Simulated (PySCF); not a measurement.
PySCF input (PW6B95/def2-TZVPD):

```python
from pyscf import gto, scf, dft

mol = gto.M(
    atom='''
    S    -0.00000000   -0.00000000   -1.55270754
    C     0.00000000    0.00000000    0.00000000
    S     0.00000000    0.00000000    1.55270754
    ''',
    basis='def2-tzvpd',
    charge=0,
    spin=0,
    verbose=4,
)

mf = dft.RKS(mol, xc='pw6b95').density_fit(auxbasis='def2-universal-jkfit')
mf.grids.level = 3
mf.conv_tol = 1e-9
mf.max_cycle = 100
mf.max_memory = 1500
mf.kernel()
if not mf.converged:
    mf = mf.newton()
    mf.kernel(mf.make_rdm1())
mf.analyze()
```

Output:

```
PySCF version 2.14.0

[INPUT] verbose = 4
[INPUT] num. atoms = 3
[INPUT] num. electrons = 38
[INPUT] charge = 0
[INPUT] spin (= nelec alpha-beta = 2S) = 0
[INPUT] symmetry False subgroup None
[INPUT] Mole.unit = angstrom
[INPUT] Symbol           X                Y                Z      unit          X                Y                Z       unit  Magmom
[INPUT]  1 S      0.000000000000   0.000000000000  -1.552707540000 AA    0.000000000000   0.000000000000  -2.934192002147 Bohr   0.0
[INPUT]  2 C      0.000000000000   0.000000000000   0.000000000000 AA    0.000000000000   0.000000000000   0.000000000000 Bohr   0.0
[INPUT]  3 S      0.000000000000   0.000000000000   1.552707540000 AA    0.000000000000   0.000000000000   2.934192002147 Bohr   0.0

nuclear repulsion = 109.058984471989
number of shells = 45
number of NR pGTOs = 196
number of NR cGTOs = 129
basis = def2-tzvpd
ecp = {}

******** <class 'pyscf.df.df_jk.DFRKS'> ********
method = DFRKS
initial guess = minao
damping factor = 0
level_shift factor = 0
DIIS = <class 'pyscf.scf.diis.CDIIS'>
diis_start_cycle = 1
diis_space = 8
diis_damp = 0
SCF conv_tol = 1e-09
SCF conv_tol_grad = None
SCF max_cycles = 100
direct_scf = False
XC library pyscf.dft.libxc version 7.1.2
    S. Lehtola, C. Steigemann, M. J. T. Oliveira, and M. A. L. Marques,  SoftwareX 7, 1–5 (2018)
XC functionals = pw6b95
    Y. Zhao and D. G. Truhlar,  J. Phys. Chem. A 109, 5656 (2005)
radial grids:
    Treutler-Ahlrichs [JCP 102, 346 (1995); DOI:10.1063/1.469408] (M4) radial grids

becke partition: Becke, JCP 88, 2547 (1988); DOI:10.1063/1.454033
pruning grids: <function nwchem_prune>
grids dens level: 3
symmetrized grids: False
atomic radii adjust function: <function treutler_atomic_radii_adjust>
small_rho_cutoff = 0
Set gradient conv threshold to 3.16228e-05
Initial guess from minao.
tot grids = 51880
******** <class 'pyscf.df.df.DF'> ********
auxbasis = def2-universal-jkfit
init E= -835.640473506497
  HOMO = -0.295455202880071  LUMO = -0.105907720734792  gap/eV = 5.15785
cycle= 1 E= -835.220628088479  delta_E= 0.42  |g|= 0.188  |ddm|= 1.66
  HOMO = -0.279878602505182  LUMO = -0.0795183878950672  gap/eV = 5.45208
cycle= 2 E= -835.204673213573  delta_E= 0.016  |g|= 0.321  |ddm|= 0.329
  HOMO = -0.28435537750145  LUMO = -0.0669125657983147  gap/eV = 5.91692
cycle= 3 E= -835.229017817057  delta_E= -0.0243  |g|= 0.0501  |ddm|= 0.193
  HOMO = -0.291025826525436  LUMO = -0.0735757324944124  gap/eV = 5.91712
cycle= 4 E= -835.22964946911  delta_E= -0.000632  |g|= 0.0136  |ddm|= 0.0466
  HOMO = -0.289642135207236  LUMO = -0.0720800665377215  gap/eV = 5.92017
cycle= 5 E= -835.229695937243  delta_E= -4.65e-05  |g|= 0.000988  |ddm|= 0.0126
  HOMO = -0.289664913505182  LUMO = -0.0721038322448889  gap/eV = 5.92014
cycle= 6 E= -835.229696044  delta_E= -1.07e-07  |g|= 0.000105  |ddm|= 0.00137
  HOMO = -0.289652758991999  LUMO = -0.0720944262153993  gap/eV = 5.92006
cycle= 7 E= -835.229696046941  delta_E= -2.94e-09  |g|= 2.22e-05  |ddm|= 0.000136
  HOMO = -0.289657293726799  LUMO = -0.0720991085433824  gap/eV = 5.92006
cycle= 8 E= -835.229696047053  delta_E= -1.12e-10  |g|= 2.88e-06  |ddm|= 3.16e-05
  HOMO = -0.289657081603468  LUMO = -0.0720985272539851  gap/eV = 5.92007
Extra cycle  E= -835.229696047045  delta_E= 7.73e-12  |g|= 6.08e-06  |ddm|= 5.16e-06
converged SCF energy = -835.229696047045
**** SCF Summaries ****
Total Energy =                        -835.229696047045309
Nuclear Repulsion Energy =             109.058984471988850
One-electron Energy =                -1367.908233186097277
Two-electron Energy =                  423.619552667063147
Two-electron Coulomb Energy =          481.113240792126987
DFT Exchange-Correlation Energy =      -57.493688125063855
HOMO-LUMO gap [eV] =                     5.920069804356935
**** MO energy ****
MO #1   energy= -89.2664813118099  occ= 2
MO #2   energy= -89.2664716698807  occ= 2
MO #3   energy= -10.4195864703579  occ= 2
MO #4   energy= -8.07107812691179  occ= 2
MO #5   energy= -8.07107330062371  occ= 2
MO #6   energy= -6.00559760290647  occ= 2
MO #7   energy= -6.00558471644209  occ= 2
MO #8   energy= -6.00201682209787  occ= 2
MO #9   energy= -6.00201682209786  occ= 2
MO #10  energy= -6.00200766986407  occ= 2
MO #11  energy= -6.00200766986406  occ= 2
MO #12  energy= -0.883346682060704 occ= 2
MO #13  energy= -0.791765260133698 occ= 2
MO #14  energy= -0.529186343490544 occ= 2
MO #15  energy= -0.448073341127731 occ= 2
MO #16  energy= -0.408670611596218 occ= 2
MO #17  energy= -0.408670611596206 occ= 2
MO #18  energy= -0.289657081603477 occ= 2
MO #19  energy= -0.289657081603468 occ= 2
MO #20  energy= -0.0720985272539851 occ= 0
MO #21  energy= -0.0720985272539549 occ= 0
MO #22  energy= 0.0106667640239071 occ= 0
MO #23  energy= 0.0240149016480185 occ= 0
MO #24  energy= 0.0266414494063077 occ= 0
MO #25  energy= 0.0429599520326572 occ= 0
MO #26  energy= 0.0429599520326656 occ= 0
MO #27  energy= 0.0629600279010358 occ= 0
MO #28  energy= 0.0629600279010434 occ= 0
MO #29  energy= 0.0868139109684637 occ= 0
MO #30  energy= 0.0999295609468339 occ= 0
MO #31  energy= 0.114875000916133  occ= 0
MO #32  energy= 0.114875437977624  occ= 0
MO #33  energy= 0.141847212627628  occ= 0
MO #34  energy= 0.172608425212243  occ= 0
MO #35  energy= 0.172610466221137  occ= 0
MO #36  energy= 0.17899262483662   occ= 0
MO #37  energy= 0.195737794256276  occ= 0
MO #38  energy= 0.195737794256301  occ= 0
MO #39  energy= 0.206060503465878  occ= 0
MO #40  energy= 0.20606050346591   occ= 0
MO #41  energy= 0.237691032724246  occ= 0
MO #42  energy= 0.316818768562934  occ= 0
MO #43  energy= 0.321192059318308  occ= 0
MO #44  energy= 0.321200676056601  occ= 0
MO #45  energy= 0.337764598291005  occ= 0
MO #46  energy= 0.337764598291022  occ= 0
MO #47  energy= 0.338142879944858  occ= 0
MO #48  energy= 0.338423052816225  occ= 0
MO #49  energy= 0.338423052816233  occ= 0
MO #50  energy= 0.413705741930809  occ= 0
MO #51  energy= 0.449147478398004  occ= 0
MO #52  energy= 0.450059555697069  occ= 0
MO #53  energy= 0.450059555697072  occ= 0
MO #54  energy= 0.467331624947486  occ= 0
MO #55  energy= 0.467331888477718  occ= 0
MO #56  energy= 0.491076259621095  occ= 0
MO #57  energy= 0.49107907844795   occ= 0
MO #58  energy= 0.536003701788737  occ= 0
MO #59  energy= 0.536003701788778  occ= 0
MO #60  energy= 0.575991841671939  occ= 0
MO #61  energy= 0.614053774106829  occ= 0
MO #62  energy= 0.635737055092007  occ= 0
MO #63  energy= 0.635737055092045  occ= 0
MO #64  energy= 0.751398850554478  occ= 0
MO #65  energy= 0.751398850554604  occ= 0
MO #66  energy= 0.854314419444378  occ= 0
MO #67  energy= 0.887106091443378  occ= 0
MO #68  energy= 0.887109564982371  occ= 0
MO #69  energy= 0.936598808575877  occ= 0
MO #70  energy= 1.1295356464191    occ= 0
MO #71  energy= 1.15078761786888   occ= 0
MO #72  energy= 1.22039455720952   occ= 0
MO #73  energy= 1.22039455720955   occ= 0
MO #74  energy= 1.25309526256422   occ= 0
MO #75  energy= 1.54670274836852   occ= 0
MO #76  energy= 1.54670274836854   occ= 0
MO #77  energy= 1.56004329711737   occ= 0
MO #78  energy= 1.56004329711742   occ= 0
MO #79  energy= 1.56558801276777   occ= 0
MO #80  energy= 1.56639973689924   occ= 0
MO #81  energy= 1.56639976129752   occ= 0
MO #82  energy= 1.57528347326777   occ= 0
MO #83  energy= 1.57528884441381   occ= 0
MO #84  energy= 1.5892591807186    occ= 0
MO #85  energy= 1.5892652824632    occ= 0
MO #86  energy= 1.6232414904211    occ= 0
MO #87  energy= 1.62324149042112   occ= 0
MO #88  energy= 1.63414646731065   occ= 0
MO #89  energy= 1.63414646731066   occ= 0
MO #90  energy= 1.65176181885003   occ= 0
MO #91  energy= 1.65176181885005   occ= 0
MO #92  energy= 1.7024341054393    occ= 0
MO #93  energy= 1.73272957622147   occ= 0
MO #94  energy= 1.85305557287234   occ= 0
MO #95  energy= 1.85305649402916   occ= 0
MO #96  energy= 1.91863534860605   occ= 0
MO #97  energy= 1.91863534860611   occ= 0
MO #98  energy= 1.95228541636392   occ= 0
MO #99  energy= 2.07010450377855   occ= 0
MO #100 energy= 2.0701045037787    occ= 0
MO #101 energy= 2.13701888417788   occ= 0
MO #102 energy= 2.1370188841779    occ= 0
MO #103 energy= 2.34261259969572   occ= 0
MO #104 energy= 2.64192759780678   occ= 0
MO #105 energy= 2.6419275978068    occ= 0
MO #106 energy= 2.66240731673784   occ= 0
MO #107 energy= 2.72330225532103   occ= 0
MO #108 energy= 2.72330225532108   occ= 0
MO #109 energy= 2.73212493843672   occ= 0
MO #110 energy= 2.92018945960784   occ= 0
MO #111 energy= 3.03032700550729   occ= 0
MO #112 energy= 3.03032702537661   occ= 0
MO #113 energy= 3.06216746081803   occ= 0
MO #114 energy= 3.06216888665342   occ= 0
MO #115 energy= 3.17902200796708   occ= 0
MO #116 energy= 3.1790220079671    occ= 0
MO #117 energy= 3.73246161979007   occ= 0
MO #118 energy= 3.73246161979008   occ= 0
MO #119 energy= 3.76400903849357   occ= 0
MO #120 energy= 4.35194561596861   occ= 0
MO #121 energy= 8.9192229719679    occ= 0
MO #122 energy= 8.91922297196791   occ= 0
MO #123 energy= 9.05828072737538   occ= 0
MO #124 energy= 9.05828072737549   occ= 0
MO #125 energy= 9.35424507271341   occ= 0
MO #126 energy= 9.635886153097     occ= 0
MO #127 energy= 20.390962438996    occ= 0
MO #128 energy= 20.7472107653468   occ= 0
MO #129 energy= 22.4198650475212   occ= 0
 ** Mulliken pop on meta-lowdin orthogonal AOs  **
 ** Mulliken pop  **
pop of  0 S 1s            1.99999
pop of  0 S 2s            1.99975
pop of  0 S 3s            1.74286
pop of  0 S 4s            0.00668
pop of  0 S 5s            0.00149
pop of  0 S 6s            0.00085
pop of  0 S 2px           1.99992
pop of  0 S 2py           1.99992
pop of  0 S 2pz           1.99990
pop of  0 S 3px           1.51601
pop of  0 S 3py           1.51601
pop of  0 S 3pz           1.08499
pop of  0 S 4px           0.00319
pop of  0 S 4py           0.00319
pop of  0 S 4pz           0.00766
pop of  0 S 5px           0.00006
pop of  0 S 5py           0.00006
pop of  0 S 5pz           0.00306
pop of  0 S 6px           0.00003
pop of  0 S 6py           0.00003
pop of  0 S 6pz           0.00011
pop of  0 S 7px           0.00001
pop of  0 S 7py           0.00001
pop of  0 S 7pz           0.00001
pop of  0 S 3dxy          0.00000
pop of  0 S 3dyz          0.00612
pop of  0 S 3dz^2         0.01214
pop of  0 S 3dxz          0.00612
pop of  0 S 3dx2-y2       0.00000
pop of  0 S 4dxy          0.00000
pop of  0 S 4dyz          0.00042
pop of  0 S 4dz^2         0.00028
pop of  0 S 4dxz          0.00042
pop of  0 S 4dx2-y2       0.00000
pop of  0 S 5dxy          0.00000
pop of  0 S 5dyz          0.00013
pop of  0 S 5dz^2         0.00134
pop of  0 S 5dxz          0.00013
pop of  0 S 5dx2-y2       0.00000
pop of  0 S 4f-3          0.00000
pop of  0 S 4f-2          0.00000
pop of  0 S 4f-1          0.00039
pop of  0 S 4f+0          0.00068
pop of  0 S 4f+1          0.00039
pop of  0 S 4f+2          0.00000
pop of  0 S 4f+3          0.00000
pop of  1 C 1s            1.99994
pop of  1 C 2s            1.10461
pop of  1 C 3s            0.00892
pop of  1 C 4s            0.00073
pop of  1 C 5s            0.00019
pop of  1 C 6s            0.00042
pop of  1 C 2px           0.93914
pop of  1 C 2py           0.93914
pop of  1 C 2pz           1.13843
pop of  1 C 3px           0.00047
pop of  1 C 3py           0.00047
pop of  1 C 3pz           0.00567
pop of  1 C 4px           0.00087
pop of  1 C 4py           0.00087
pop of  1 C 4pz           0.00187
pop of  1 C 3dxy          0.00000
pop of  1 C 3dyz          0.00401
pop of  1 C 3dz^2         0.00942
pop of  1 C 3dxz          0.00401
pop of  1 C 3dx2-y2       0.00000
pop of  1 C 4dxy          0.00000
pop of  1 C 4dyz          0.00007
pop of  1 C 4dz^2         0.00008
pop of  1 C 4dxz          0.00007
pop of  1 C 4dx2-y2       0.00000
pop of  1 C 5dxy          0.00000
pop of  1 C 5dyz          0.00010
pop of  1 C 5dz^2         0.00003
pop of  1 C 5dxz          0.00010
pop of  1 C 5dx2-y2       0.00000
pop of  1 C 4f-3          0.00000
pop of  1 C 4f-2          0.00000
pop of  1 C 4f-1          0.00278
pop of  1 C 4f+0          0.00608
pop of  1 C 4f+1          0.00278
pop of  1 C 4f+2          0.00000
pop of  1 C 4f+3          0.00000
pop of  2 S 1s            1.99999
pop of  2 S 2s            1.99975
pop of  2 S 3s            1.74286
pop of  2 S 4s            0.00668
pop of  2 S 5s            0.00149
pop of  2 S 6s            0.00085
pop of  2 S 2px           1.99992
pop of  2 S 2py           1.99992
pop of  2 S 2pz           1.99990
pop of  2 S 3px           1.51601
pop of  2 S 3py           1.51601
pop of  2 S 3pz           1.08499
pop of  2 S 4px           0.00319
pop of  2 S 4py           0.00319
pop of  2 S 4pz           0.00766
pop of  2 S 5px           0.00006
pop of  2 S 5py           0.00006
pop of  2 S 5pz           0.00306
pop of  2 S 6px           0.00003
pop of  2 S 6py           0.00003
pop of  2 S 6pz           0.00011
pop of  2 S 7px           0.00001
pop of  2 S 7py           0.00001
pop of  2 S 7pz           0.00001
pop of  2 S 3dxy          0.00000
pop of  2 S 3dyz          0.00612
pop of  2 S 3dz^2         0.01214
pop of  2 S 3dxz          0.00612
pop of  2 S 3dx2-y2       0.00000
pop of  2 S 4dxy          0.00000
pop of  2 S 4dyz          0.00042
pop of  2 S 4dz^2         0.00028
pop of  2 S 4dxz          0.00042
pop of  2 S 4dx2-y2       0.00000
pop of  2 S 5dxy          0.00000
pop of  2 S 5dyz          0.00013
pop of  2 S 5dz^2         0.00134
pop of  2 S 5dxz          0.00013
pop of  2 S 5dx2-y2       0.00000
pop of  2 S 4f-3          0.00000
pop of  2 S 4f-2          0.00000
pop of  2 S 4f-1          0.00039
pop of  2 S 4f+0          0.00068
pop of  2 S 4f+1          0.00039
pop of  2 S 4f+2          0.00000
pop of  2 S 4f+3          0.00000
 ** Mulliken atomic charges  **
charge of    0S =      0.08565
charge of    1C =     -0.17130
charge of    2S =      0.08565
Dipole moment(X, Y, Z, Debye): -0.00000, -0.00000,  0.00000
```
